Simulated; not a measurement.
# CH₂Al (quartet): one geometry, many settings at scale of all distances = 1.994

Aim: run CH₂Al (quartet) at one geometry under a spread of methods and options, and see what each costs and gives.

Program: an electronic-structure code, Gaussian basis. Level of theory: the settings change from run to run. These are calculated values, not measurements.

14 further runs of the same task are left out: 12 that didn't finish, 2 set aside as unsound or not needed.

## (1) The system

The geometry derives from a PBE0/def2-TZVP stationary point (not a proven minimum). All distances are scaled together.

4 atoms, charge 0, spin multiplicity 4.

Atoms are counted from 1 here; the program's logs count them from 0.

No contacts short enough for the rule that draws bonds.

## (2) MP2 on ROHF/STO-3G

File in.yaml:

```yaml
crystal:
  periodic: [false, false, false]
  atoms:
    - {symbol: Al, position_ang: [0.000000, 0.000000, 1.052105]}
    - {symbol: C, position_ang: [0.000000, 0.000000, -2.786072]}
    - {symbol: H, position_ang: [0.000000, 2.789602, 2.517644]}
    - {symbol: H, position_ang: [0.000000, -2.789602, 2.517644]}
basis:
  gaussian: {orbitals: STO-3G}
magnetization: {spin_polarized: false, initial_magnetization: 3}
correlation: {method: mp2, electrons: all}
accuracy: high
```

Started as:

```console
$ dft run in.yaml --threads 1 --pin off --events-out ev --progress --plain --max-ram 2393MiB
```

Log:

```text
Functional definition: HF
  name "HF"
  cite "Fock, Z. Phys. 61, 126 (1930) doi:10.1007/BF01340294"
  parent pbe
  exchange = exact_x
  correlation = 0
237 factors; integrals over basis functions are off by at most 9.8e-9 eV
mean field evaluation 1: about -7534.0596 eV, gradient 7.9e0 eV
mean field evaluation 2: about -7534.0660 eV, gradient 7.9e0 eV
mean field evaluation 4: about -7534.8851 eV, gradient 8.5e-1 eV
mean field evaluation 8: about -7534.8985 eV, gradient 8.0e-3 eV
mean field evaluation 16: about -7534.8985 eV, gradient 4.1e-5 eV
mean field evaluation 32: about -7535.8202 eV, gradient 2.8e-7 eV
mean field evaluation 64: about -7534.8910 eV, gradient 6.2e-1 eV
mean field evaluation 96: about -7534.8331 eV, gradient 6.9e-2 eV
mean field evaluation 128: about -7535.8202 eV, gradient 5.4e-3 eV
mean field evaluation 160: about -7535.8153 eV, gradient 3.5e-3 eV
mean field evaluation 192: about -7534.4541 eV, gradient 5.2e0 eV
mean field evaluation 224: about -7535.8193 eV, gradient 2.7e-1 eV
mean field -7535.82024614 eV, -276.9362860833 hartree, gradient 2.6e-8 eV, S^2 3.750000; 22 other end points of the search recorded, 0 dependent functions left out
unrestricted determinant -7537.61021919 eV, -277.0020663795 hartree, S^2 4.6199
reference -7535.82024614 eV, -276.9362860833 hartree; 12, 9 occupied and 4, 7 virtual orbitals, 237 factors
second order -1.92062407 eV of doubles, -0.00055860 eV of singles
Total energy: -7537.74142882 eV, -277.0068882445 hartree
```

Wall time 2.6 s (1 thread of Intel Xeon at 2.50GHz, shared host).

## (3) BCCD(T) on ROHF/6-31G

Edit in.yaml of step 2 so:

```diff
@@ -8,5 +8,7 @@
 basis:
-  gaussian: {orbitals: STO-3G}
+  gaussian: {orbitals: 6-31G}
 magnetization: {spin_polarized: false, initial_magnetization: 3}
-correlation: {method: mp2, electrons: all}
+correlation: {method: bccd_t, electrons: outside_noble_gas}
 accuracy: high
+scf: {lower_state_search: off}
+output: {forces: true}
```

The command is unchanged.

Log, cut to the lines that bear on the results:

```text
Functional definition: HF
  name "HF"
  cite "Fock, Z. Phys. 61, 126 (1930) doi:10.1007/BF01340294"
  parent pbe
[...]
558 factors; integrals over basis functions are off by at most 3.7e-9 eV
[...]
mean field -7632.82582489 eV, -280.5011753497 hartree, gradient 7.5e-8 eV, S^2 3.750000; 0 other end points of the search recorded, 0 dependent functions left out
6 core orbitals not correlated: weight in the atoms' cores, before any rotation towards them, 1.000 or more for the frozen orbitals, at most 0.000 for the correlated occupied ones
reference -7632.82582489 eV, -280.5011753497 hartree; 6, 3 occupied and 14, 17 virtual orbitals, 558 factors
second order -1.83346636 eV of doubles, -0.01970539 eV of singles
cycle   1  -2.55798843 eV  change   -7.0e-1 eV  update   1.3e-1
[...]
cycle 182  -3.25906176 eV  change   2.1e-11 eV  update  7.8e-10
perturbative correction -0.05478183 eV, -0.0020131953 hartree
[...]
the multipliers restart with 30 DIIS vectors
WARN: the results are in doubt because the forces break the atoms' symmetry
Total energy: -7636.13966849 eV, -280.6229568556 hartree
Atom 0 at     0.000000     0.000000     1.052105 Å, force    -0.000000    -1.861867     0.672018 eV/Å
Atom 1 at     0.000000     0.000000    -2.786072 Å, force     0.000000    -0.023360     0.039220 eV/Å
Atom 2 at     0.000000     2.789602     2.517644 Å, force     0.000000     0.484156     0.155661 eV/Å
Atom 3 at     0.000000    -2.789602     2.517644 Å, force     0.000000     1.401071    -0.866899 eV/Å
Dipole moment:     0.000000     0.910597    -0.323310 e Å
In doubt: the forces break the atoms' symmetry
Checks for a lower state left out: starts, cluster_reference, orbital_swaps, neighbouring_geometries, increment
```

Run time: 24 s. Hardware: 1 thread of Intel Xeon at 2.50GHz, shared host.

From the report: correlation -3.3138 eV; largest double amplitude 0.15. Mind the lines of doubt at the end of the log.

## (4) CCSDT on UHF/def2-SVP

Edit in.yaml of step 3 so:

```diff
@@ -8,7 +8,6 @@
 basis:
-  gaussian: {orbitals: 6-31G}
-magnetization: {spin_polarized: false, initial_magnetization: 3}
-correlation: {method: bccd_t, electrons: outside_noble_gas}
+  gaussian: {orbitals: def2-SVP}
+magnetization: {spin_polarized: true, initial_magnetization: 3}
+correlation: {method: ccsdt, electrons: valence}
 accuracy: high
 scf: {lower_state_search: off}
-output: {forces: true}
```

The command is unchanged.

Log, cut to the lines that bear on the results:

```text
Functional definition: HF
  name "HF"
  cite "Fock, Z. Phys. 61, 126 (1930) doi:10.1007/BF01340294"
  parent pbe
[...]
728 factors; integrals over basis functions are off by at most 5.0e-9 eV
[...]
mean field -7631.23800786 eV, -280.4428241500 hartree, gradient 1.6e-8 eV, S^2 4.530255; 0 other end points of the search recorded, 0 dependent functions left out
6 core orbitals not correlated: weight in the atoms' cores, before any rotation towards them, 1.000 or more for the frozen orbitals, at most 0.000 for the correlated occupied ones
reference -7631.23800786 eV, -280.4428241500 hartree; 6, 3 occupied and 30, 33 virtual orbitals, 728 factors
second order -2.28980493 eV of doubles, -0.00000000 eV of singles
cycle   1  -2.90421317 eV  change   -6.1e-1 eV  update   8.2e-2
[...]
cycle  92  -3.65455281 eV  change  -3.0e-10 eV  update   1.1e-9
Total energy: -7634.89256067 eV, -280.5771264886 hartree
Checks for a lower state left out: stability, starts, cluster_reference, orbital_swaps, neighbouring_geometries, increment
```

Wall time 50 s (1 thread of Intel Xeon at 2.50GHz, shared host).

From the report: ⟨S²⟩ of the determinant 4.530 (pure quartet: 3.75); correlation -3.6546 eV; T1 0.081; largest double amplitude 0.25. The determinant is far from a pure spin state, so its energy mixes those of several spin states (harmless only where they are near-degenerate, as at dissociation).

## (5) HF/6-31G

File in.yaml:

```yaml
crystal:
  periodic: [false, false, false]
  atoms:
    - {symbol: Al, position_ang: [0.000000, 0.000000, 1.052105]}
    - {symbol: C, position_ang: [0.000000, 0.000000, -2.786072]}
    - {symbol: H, position_ang: [0.000000, 2.789602, 2.517644]}
    - {symbol: H, position_ang: [0.000000, -2.789602, 2.517644]}
basis:
  gaussian: {orbitals: 6-31G}
magnetization: {spin_polarized: false, initial_magnetization: 3}
hamiltonian: {xc: hf}
scf: {lower_state_search: full}
output: {orbitals: {seedname: orbitals}}
```

The command is unchanged.

Log, cut to the lines that bear on the results:

```text
Functional definition: HF
  name "HF"
  cite "Fock, Z. Phys. 61, 126 (1930) doi:10.1007/BF01340294"
  parent pbe
[...]
331 factors; integrals over basis functions are off by at most 1.9e-4 eV
[...]
mean field -7632.82576376 eV, -280.5011731029 hartree, gradient 4.0e-6 eV, S^2 3.750000; 14 other end points of the search recorded, 0 dependent functions left out
reference -7632.82576376 eV, -280.5011731029 hartree; 12, 9 occupied and 14, 17 virtual orbitals, 331 factors
Total energy: -7632.82576376 eV, -280.5011731029 hartree
```

Run time: 3.3 s. Hardware: 1 thread of Intel Xeon at 2.50GHz, shared host.

## (6) NEVPT2(9,7)/6-31G*

Edit in.yaml of step 5 so:

```diff
@@ -8,6 +8,6 @@
 basis:
-  gaussian: {orbitals: 6-31G}
+  gaussian: {orbitals: "6-31G*", fitting: {mean_field: def2-universal-jkfit}}
 magnetization: {spin_polarized: false, initial_magnetization: 3}
-hamiltonian: {xc: hf}
-scf: {lower_state_search: full}
-output: {orbitals: {seedname: orbitals}}
+correlation: {method: sc_nevpt2, electrons: outside_noble_gas, active_space: {window: {electrons: 9, orbitals: 7}}}
+accuracy: high
+output: {forces: true}
```

The command is unchanged.

Log, cut to the lines that bear on the results:

```text
Functional definition: HF
  name "HF"
  cite "Fock, Z. Phys. 61, 126 (1930) doi:10.1007/BF01340294"
  parent pbe
[...]
239 factors; integrals over basis functions are off by at most 1.7e-1 eV
[...]
mean field -7632.89155130 eV, -280.5035907504 hartree, gradient 2.1e-8 eV, S^2 3.750000; 22 other end points of the search recorded, 0 dependent functions left out
reference -7631.85534439 eV, -280.4655108490 hartree; 12, 9 occupied and 26, 29 virtual orbitals, 239 factors
state -7634.19429194 eV, -280.5514655862 hartree
state -7634.19429194 eV, -280.5514655862 hartree; corrected -7636.31775289 eV, -280.6295013366 hartree
state -7633.29856044 eV, -280.5185480604 hartree
state -7633.29856044 eV, -280.5185480604 hartree; corrected -7635.46789555 eV, -280.5982696553 hartree
state -7634.19429194 eV, -280.5514655862 hartree; corrected -7636.31775289 eV, -280.6295013366 hartree
state -7631.63211066 eV, -280.4573071609 hartree
state -7631.63211066 eV, -280.4573071609 hartree; corrected -7633.65323176 eV, -280.5315819912 hartree
state -7634.19429194 eV, -280.5514655862 hartree; corrected -7636.31775289 eV, -280.6295013366 hartree
[...]
WARN: the results are in doubt because the forces break the atoms' symmetry
Total energy: -7636.31775289 eV, -280.6295013366 hartree
Atom 0 at     0.000000     0.000000     1.052105 Å, force     0.000000    -0.729937     0.487320 eV/Å
Atom 1 at     0.000000     0.000000    -2.786072 Å, force    -0.000000    -0.006183     0.032379 eV/Å
Atom 2 at     0.000000     2.789602     2.517644 Å, force     0.000000    -0.039648    -0.062233 eV/Å
Atom 3 at     0.000000    -2.789602     2.517644 Å, force    -0.000000     0.775768    -0.457467 eV/Å
Dipole moment:    -0.000000     0.307162    -0.273533 e Å
In doubt: the forces break the atoms' symmetry
```

Wall time 22 s (1 thread of Intel Xeon at 2.50GHz, shared host).

From the report: 135 determinants; active occupations 2.00, 2.00, 1.70, 1.00, 1.00, 1.00, 0.30. The program marks this result as in doubt; its last lines say why.

## (7) MRCISD+Q(3,4)/6-31G

File in.yaml:

```yaml
crystal:
  periodic: [false, false, false]
  atoms:
    - {symbol: Al, position_ang: [0.000000, 0.000000, 1.052105]}
    - {symbol: C, position_ang: [0.000000, 0.000000, -2.786072]}
    - {symbol: H, position_ang: [0.000000, 2.789602, 2.517644]}
    - {symbol: H, position_ang: [0.000000, -2.789602, 2.517644]}
basis:
  gaussian: {orbitals: 6-31G}
magnetization: {spin_polarized: false, initial_magnetization: 3}
correlation: {method: fic_mrcisd_q, electrons: all, active_space: {window: {electrons: 3, orbitals: 4}}}
scf: {lower_state_search: light}
```

The command is unchanged.

Log, cut to the lines that bear on the results:

```text
Functional definition: HF
  name "HF"
  cite "Fock, Z. Phys. 61, 126 (1930) doi:10.1007/BF01340294"
  parent pbe
[...]
331 factors; integrals over basis functions are off by at most 1.9e-4 eV
[...]
mean field -7632.82576376 eV, -280.5011731029 hartree, gradient 4.0e-6 eV, S^2 3.750000; 21 other end points of the search recorded, 0 dependent functions left out
reference -7631.78945860 eV, -280.4630895908 hartree; 12, 9 occupied and 14, 17 virtual orbitals, 331 factors
state -7632.82576376 eV, -280.5011731029 hartree
contracted CI cycle   1: correlation 0.00000000 eV, 0.0000000000 hartree, residual 1.03e1 eV
contracted CI cycle   2: correlation -2.69940022 eV, -0.0992011284 hartree, residual 3.18e0 eV
contracted CI cycle   3: correlation -2.91090285 eV, -0.1069737066 hartree, residual 1.02e0 eV
contracted CI cycle   4: correlation -2.94006689 eV, -0.1080454652 hartree, residual 3.90e-1 eV
[...]
contracted CI cycle  25: correlation -2.45471267 eV, -0.0902090268 hartree, residual 9.24e-4 eV
contracted CI cycle  26: correlation -2.45471271 eV, -0.0902090282 hartree, residual 1.22e-3 eV
contracted CI cycle  27: correlation -2.45471278 eV, -0.0902090307 hartree, residual 1.48e-3 eV
contracted CI cycle  28: correlation -2.45471285 eV, -0.0902090332 hartree, residual 1.31e-3 eV
contracted CI cycle  29: correlation -2.45471290 eV, -0.0902090352 hartree, residual 1.08e-3 eV
contracted CI cycle  30: correlation -2.45471293 eV, -0.0902090362 hartree, residual 7.45e-4 eV
contracted CI cycle  31: correlation -2.45471294 eV, -0.0902090366 hartree, residual 3.28e-4 eV
state -7631.23800931 eV, -280.4428242031 hartree; corrected -7634.00248465 eV, -280.5444167981 hartree
state -7632.82576376 eV, -280.5011731029 hartree; corrected -7636.33820514 eV, -280.6302529430 hartree
WARN: 1 active orbitals are nearly empty or full. The corrections depend on them more than the energy does, and are more stable in an active space without them
Total energy: -7636.33820514 eV, -280.6302529430 hartree
```

It took 14 s on 1 thread of Intel Xeon at 2.50GHz, shared host.

From the report: 2 determinants; active occupations 1.00, 1.00, 1.00, 0.00. The report marks this result as in doubt.

## (8) CISD/6-31G

Edit in.yaml of step 7 so:

```diff
@@ -8,5 +8,4 @@
 basis:
-  gaussian: {orbitals: 6-31G}
+  gaussian: {orbitals: 6-31G, fitting: {mean_field: def2-universal-jkfit}}
 magnetization: {spin_polarized: false, initial_magnetization: 3}
-correlation: {method: fic_mrcisd_q, electrons: all, active_space: {window: {electrons: 3, orbitals: 4}}}
-scf: {lower_state_search: light}
+correlation: {active_space: {ras: {orbitals: [3, 3, 14], electrons: 9, max_holes: 2, max_particles: 2}, fixed_orbitals: true}}
```

Same command.

Log, cut to the lines that bear on the results:

```text
Functional definition: HF
  name "HF"
  cite "Fock, Z. Phys. 61, 126 (1930) doi:10.1007/BF01340294"
  parent pbe
[...]
239 factors; integrals over basis functions are off by at most 1.7e-1 eV
[...]
mean field -7632.82660030 eV, -280.5012038452 hartree, gradient 1.1e-6 eV, S^2 3.750000; 21 other end points of the search recorded, 0 dependent functions left out
reference -7632.82660030 eV, -280.5012038452 hartree; 12, 9 occupied and 14, 17 virtual orbitals, 239 factors
state -7635.68929869 eV, -280.6064060708 hartree
Total energy: -7635.68929869 eV, -280.6064060708 hartree
```

Wall time 8 s (1 thread of Intel Xeon at 2.50GHz, shared host).

From the report: 12,843 determinants.

## (9) CCSD on ROHF/6-31G

Edit in.yaml of step 8 so:

```diff
@@ -10,2 +10,2 @@
 magnetization: {spin_polarized: false, initial_magnetization: 3}
-correlation: {active_space: {ras: {orbitals: [3, 3, 14], electrons: 9, max_holes: 2, max_particles: 2}, fixed_orbitals: true}}
+correlation: {method: ccsd, electrons: valence}
```

The command is unchanged.

Log, cut to the lines that bear on the results:

```text
Functional definition: HF
  name "HF"
  cite "Fock, Z. Phys. 61, 126 (1930) doi:10.1007/BF01340294"
  parent pbe
[...]
239 factors; integrals over basis functions are off by at most 1.7e-1 eV
[...]
mean field -7632.82660030 eV, -280.5012038452 hartree, gradient 1.1e-6 eV, S^2 3.750000; 33 other end points of the search recorded, 0 dependent functions left out
[...]
determinant -7632.82660030 eV, -280.5012038452 hartree, with singles and doubles -7636.03513977 eV, -280.6191154961 hartree
determinant -7632.80906836 eV, -280.5005595583 hartree, with singles and doubles -7636.01447646 eV, -280.6183561333 hartree
determinant -7632.76245088 eV, -280.4988463976 hartree, with singles and doubles -7635.98567429 eV, -280.6172976732 hartree
determinant -7631.79062185 eV, -280.4631323397 hartree, with singles and doubles -7635.98610789 eV, -280.6173136076 hartree
[...]
determinant -7631.79062185 eV, -280.4631323397 hartree, with singles and doubles -7636.05168655 eV, -280.6197235789 hartree
determinant -7631.17464459 eV, -280.4404955926 hartree, with singles and doubles -7636.06298046 eV, -280.6201386225 hartree
determinant -7631.17464459 eV, -280.4404955926 hartree, with singles and doubles -7636.06441618 eV, -280.6201913844 hartree
unrestricted determinant -7633.84459371 eV, -280.5386144131 hartree, S^2 4.5123
6 core orbitals not correlated: weight in the atoms' cores, before any rotation towards them, 1.000 or more for the frozen orbitals, at most 0.000 for the correlated occupied ones
reference -7631.79062185 eV, -280.4631323397 hartree; 6, 3 occupied and 14, 17 virtual orbitals, 239 factors
second order -2.23536025 eV of doubles, -0.47022220 eV of singles
cycle   1  -2.88432577 eV  change   -9.6e-1 eV  update   1.4e-1
[...]
cycle  25  -4.26107097 eV  change    1.7e-7 eV  update   1.3e-6
WARN: these amplitudes may be one of several solutions (largest doubles amplitude 0.23, level shift 5.57 eV)
Total energy: -7636.05169282 eV, -280.6197238095 hartree
```

Wall time 22 s (1 thread of Intel Xeon at 2.50GHz, shared host).

From the report: correlation -4.2611 eV; T1 0.086; largest double amplitude 0.23. The report flags that the cluster equations may have other roots.

## (10) BCCD(T) on ROHF/def2-mTZVP

Edit in.yaml of step 9 so:

```diff
@@ -8,4 +8,4 @@
 basis:
-  gaussian: {orbitals: 6-31G, fitting: {mean_field: def2-universal-jkfit}}
+  gaussian: {orbitals: def2-mTZVP}
 magnetization: {spin_polarized: false, initial_magnetization: 3}
-correlation: {method: ccsd, electrons: valence}
+correlation: {method: bccd_t, electrons: outside_noble_gas}
```

Same command.

Log, cut to the lines that bear on the results:

```text
Functional definition: HF
  name "HF"
  cite "Fock, Z. Phys. 61, 126 (1930) doi:10.1007/BF01340294"
  parent pbe
[...]
439 factors; integrals over basis functions are off by at most 4.3e-4 eV
[...]
mean field -7633.81517958 eV, -280.5375334640 hartree, gradient 5.0e-6 eV, S^2 3.750000; 37 other end points of the search recorded, 0 dependent functions left out
[...]
determinant -7633.81517958 eV, -280.5375334640 hartree, with singles and doubles -7638.18356709 eV, -280.6980687437 hartree
determinant -7633.80102227 eV, -280.5370131922 hartree, with singles and doubles -7638.17198873 eV, -280.6976432469 hartree
determinant -7633.75943960 eV, -280.5354850573 hartree, with singles and doubles -7638.14953351 eV, -280.6968180326 hartree
determinant -7632.78663726 eV, -280.4997352307 hartree, with singles and doubles -7638.10544766 eV, -280.6951979076 hartree
[...]
determinant -7632.05552513 eV, -280.4728673556 hartree, with singles and doubles -7638.21664561 eV, -280.6992843569 hartree
determinant -7632.05552513 eV, -280.4728673556 hartree, with singles and doubles -7638.20436209 eV, -280.6988329460 hartree
unrestricted determinant -7634.76099280 eV, -280.5722914586 hartree, S^2 4.5138
6 core orbitals not correlated: weight in the atoms' cores, before any rotation towards them, 1.000 or more for the frozen orbitals, at most 0.000 for the correlated occupied ones
reference -7632.78663726 eV, -280.4997352307 hartree; 6, 3 occupied and 35, 38 virtual orbitals, 439 factors
second order -3.24209236 eV of doubles, -0.46963588 eV of singles
cycle   1  -5.50350455 eV  change   -9.6e-2 eV  update   4.3e-2
[...]
cycle  24  -5.44866642 eV  change   -1.4e-6 eV  update   2.1e-6
perturbative correction -0.10642887 eV, -0.0039111887 hartree
WARN: these amplitudes may be one of several solutions (largest doubles amplitude 0.15, level shift 6.66 eV)
Total energy: -7638.34173254 eV, -280.7038812170 hartree
```

Wall time 80 s (1 thread of Intel Xeon at 2.50GHz, shared host).

From the report: correlation -5.5551 eV; largest double amplitude 0.15. The report flags that the cluster equations may have other roots.

## (11) All runs side by side

Where basis and cores are those of an earlier UCCSDT(Q)/6-31G run (-7636.1994 eV), and the state is the same kind, the miss against it is given. † marks a result that the program doubts.

```csv
level,correlated,functions,energy (eV),from UCCSDT(Q) (meV),time
MP2 on ROHF/STO-3G,all,16,-7537.7414,,2.6 s
BCCD(T) on ROHF/6-31G †,outside noble gas,26,-7636.1397,59.8,24 s
CCSDT on UHF/def2-SVP,valence,42,-7634.8926,,50 s
HF/6-31G,,26,-7632.8258,3373.7,3.3 s
"NEVPT2(9,7)/6-31G* †",outside noble gas,38,-7636.3178,,22 s
"MRCISD+Q(3,4)/6-31G †",all,26,-7636.3382,,14 s
CISD/6-31G,outside noble gas,26,-7635.6893,510.1,8 s
CCSD on ROHF/6-31G †,valence,26,-7636.0517,147.7,22 s
BCCD(T) on ROHF/def2-mTZVP †,outside noble gas,47,-7638.3417,,80 s
```

## (12) Results

```
quantity                               value
    runs                                   9
quickest           MP2 on ROHF/STO-3G, 2.6 s
 slowest  BCCD(T) on ROHF/def2-mTZVP †, 80 s
```

What this shows: Total energies in different bases, with other cores or another treatment of relativity can't be set against each other. BCCD(T) on ROHF/def2-mTZVP † took 30 times as long as MP2 on ROHF/STO-3G; the jobs differ in more than the method. Among the correlated runs with a miss given, it spans +60 to +510 meV. Hartree-Fock, CASSCF and CASCI lack dynamic correlation by design.
